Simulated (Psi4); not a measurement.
# CO2 (carbon dioxide) at wB97X/cc-pVTZ

What is the vertical ionisation energy of CO2 (carbon dioxide) at wB97X/cc-pVTZ? 

Program for the calculation: Psi4 1.11.

1 further run of the same task is left out (set aside as unsound or not needed).

**Experimental background.**

NIST CCCBDB quotes, for the gas: vertical ionisation energy 13.78 eV.

The results are compared with them further down.

### Step 1. The system as given

The species is CO2 (3 atoms), meant as a singlet with charge 0. As SMILES, `O=C=O`. The coordinates come from a PBE0-D4/def2-TZVP relaxation.

Bond lengths: O1–C2 1.157 Å, C2–O3 1.157 Å. Angles: O1–C2–O3 180.0°.

### Step 2. Energy and gradient at wB97X/cc-pVTZ

calc.dat reads:

```
memory 2200 MB

molecule {
  0 1
  O      0.371620    -1.091900     0.088230
  C      0.000120     0.000050     0.000070
  O     -0.371750     1.091850    -0.088290
  symmetry c1
}

set {
  reference rks
  puream true
  e_convergence 1e-09
  d_convergence 1e-08
  scf_type pk
  dft_radial_points 99
  dft_spherical_points 590
}

energy_value, wavefunction = gradient("wb97x/cc-pVTZ", return_wfn=True)
oeprop(wavefunction, "WIBERG_LOWDIN_INDICES", "MULLIKEN_CHARGES", "DIPOLE", title="WB97X")
```

Command:

```console
$ psi4 -n 1 calc.dat calc.out
```

calc.out:

```text
[...]
  Running in c1 symmetry.
[...]
  Nuclear repulsion =   58.554711849314685
[...]
  Multiplicity = 1
[...]
  Nalpha       = 11
  Nbeta        = 11
[...]
    Number of basis functions: 90
[...]
   @RKS iter   1:  -188.49744425425186   -5.46134e-01   6.71476e-03 ADIIS/DIIS
[...]
   @RKS iter  10:  -188.61002324549111   -3.58114e-12   2.32966e-09 DIIS
[...]
    Orbital Energies [Eh]
    ---------------------
    Doubly Occupied:
       1A    -19.278194     2A    -19.278124     3A    -10.449031
       4A     -1.294780     5A     -1.250845     6A     -0.681556
       7A     -0.639458     8A     -0.639458     9A     -0.635554
      10A     -0.479788    11A     -0.479788
[...]
  @RKS Final Energy:  -188.61002324549111
   => Energetics <=
    Nuclear Repulsion Energy =             58.5547118493146854
    One-Electron Energy =                -373.2687399595882880
    Two-Electron Energy =                 142.2682303912242219
    DFT Exchange-Correlation Energy =     -16.1642255264417116
    Empirical Dispersion Energy =           0.0000000000000000
    VV10 Nonlocal Energy =                  0.0000000000000000
    Total Energy =                       -188.6100232454911065
[...]
  -Total Gradient:
     Atom            X                  Y                   Z
    ------   -----------------  -----------------  -----------------
       1       -0.000358021831     0.000952895211    -0.000000000000
       2        0.000057820151     0.000034455259     0.000000000000
       3        0.000300240816    -0.000987340356     0.000000000000
[...]
 Multipole Moments:
 ------------------------------------------------------------------------------------
     Multipole            Electronic (a.u.)      Nuclear  (a.u.)        Total (a.u.)
 ------------------------------------------------------------------------------------
 L = 1.  Multiply by 2.5417464519 to convert [e a0] to [Debye]
 Dipole X            :          0.0002209           -0.0000006            0.0002203
 Dipole Y            :          0.0000937           -0.0000002            0.0000935
 Dipole Z            :         -0.0000000           -0.0000000           -0.0000000
 Magnitude           :                                                    0.0002393
[...]
  Mulliken Charges: (a.u.)
   Center  Symbol    Alpha    Beta     Spin     Total
       1     O     4.09101  4.09101  0.00000 -0.18203
       2     C     2.81798  2.81798  0.00000  0.36404
       3     O     4.09101  4.09101  0.00000 -0.18202
   Total alpha = 11.00000, Total beta = 11.00000, Total charge =  0.00000
  Wiberg Bond Indices using Orthogonal Lowdin Orbitals:
[...]
```

Wall time 46 s (1 thread of Intel Xeon at 2.50GHz (Skylake/Cascade Lake), shared host); peak memory 0.8 GiB.

### Step 3. The doublet cation, same level

input.in reads:

```
memory 2200 MB

molecule {
  1 2
  O      0.371620    -1.091900     0.088230
  C      0.000120     0.000050     0.000070
  O     -0.371750     1.091850    -0.088290
  symmetry c1
  no_reorient
  no_com
}

set globals {
  reference uks
  puream true
  e_convergence 1e-09
  d_convergence 1e-08
  scf_type pk
  dft_radial_points 99
  dft_spherical_points 590
  maxiter 100
}

energy_value, wavefunction = gradient('wb97x/cc-pVTZ', return_wfn=True)
oeprop(wavefunction, 'LOWDIN_CHARGES', 'WIBERG_LOWDIN_INDICES', 'MAYER_INDICES')
```

Command:

```console
$ psi4 input.in input.out -n 1
```

input.out:

```text
[...]
  Running in c1 symmetry.
[...]
  Nuclear repulsion =   58.554711849314685
[...]
  Multiplicity = 2
[...]
  Nalpha       = 11
  Nbeta        = 10
[...]
    Number of basis functions: 90
[...]
   @UKS iter   1:  -188.04425593558904   -9.29454e-02   3.95198e-03 ADIIS/DIIS
[...]
   @UKS iter  12:  -188.10318566087395   -4.51905e-12   2.44598e-09 DIIS
[...]
   @S^2 Observed:                7.876254758E-01
[...]
    Orbital Energies [Eh]
    ---------------------
    Alpha Occupied:
       1A    -19.706794     2A    -19.706728     3A    -10.816034
       4A     -1.691652     5A     -1.657138     6A     -1.054909
       7A     -1.033791     8A     -1.013727     9A     -1.004715
      10A     -0.908196    11A     -0.863348
    Alpha Virtual:
      12A     -0.230842    13A     -0.214367    14A     -0.158458
      15A      0.090584    16A      0.099216    17A      0.102507
      18A      0.141062    19A      0.345162    20A      0.370761
      21A      0.370937    22A      0.371208    23A      0.379918
      24A      0.393461    25A      0.569777    26A      0.580624
[...]
  @UKS Final Energy:  -188.10318566087395
   => Energetics <=
    Nuclear Repulsion Energy =             58.5547118493146854
    One-Electron Energy =                -364.8319602938904609
    Two-Electron Energy =                 134.1179436531389513
    DFT Exchange-Correlation Energy =     -15.9438808694371126
    Empirical Dispersion Energy =           0.0000000000000000
    VV10 Nonlocal Energy =                  0.0000000000000000
    Total Energy =                       -188.1031856608739474
[...]
 Multipole Moments:
 ------------------------------------------------------------------------------------
     Multipole            Electronic (a.u.)      Nuclear  (a.u.)        Total (a.u.)
 ------------------------------------------------------------------------------------
 L = 1.  Multiply by 2.5417464519 to convert [e a0] to [Debye]
 Dipole X            :          0.0008071           -0.0006047            0.0002024
 Dipole Y            :          0.0002576           -0.0001890            0.0000687
 Dipole Z            :          0.0002310           -0.0001134            0.0001177
 Magnitude           :                                                    0.0002440
[...]
  -Total Gradient:
     Atom            X                  Y                   Z
    ------   -----------------  -----------------  -----------------
       1       -0.007841118582     0.022998890541    -0.001865159922
       2        0.000019917199     0.000012478665     0.000011165611
       3        0.007821226398    -0.023011365755     0.001854007226
[...]
```

Wall time 61 s (1 thread of Intel Xeon at 2.50GHz (Skylake/Cascade Lake), shared host); peak memory 0.8 GiB.

### Step 4. Summary of results

Level: wB97X/cc-pVTZ.

```
                                          quantity          value
                         singlet CO2: total energy  -188.61002 Eh
                        singlet CO2: dipole moment         0.00 D
                          singlet CO2: HOMO energy      -13.06 eV
                          singlet CO2: LUMO energy        3.64 eV
                        singlet CO2: HOMO–LUMO gap       16.70 eV
             singlet CO2: largest force on an atom     0.053 eV/Å
                      doublet cation: total energy  -188.10319 Eh
doublet cation: HOMO energy (highest over α and β)      -22.87 eV
 doublet cation: LUMO energy (lowest over α and β)      -14.48 eV
                              doublet cation: ⟨S²⟩          0.788
          doublet cation: largest force on an atom     1.253 eV/Å
vertical ionisation energy (to the doublet cation)      13.792 eV
```

In words: Removing an electron at fixed nuclei costs 13.79 eV (318 kcal/mol). The negative HOMO energy of the first species, 13.06 eV, lies 0.74 eV below that difference. The measured vertical value is 13.78 eV (NIST CCCBDB): this level is 0.01 eV (0.1 %) too high. Mulliken charges (singlet CO2) run from -0.18 on O1 to +0.36 on C2.
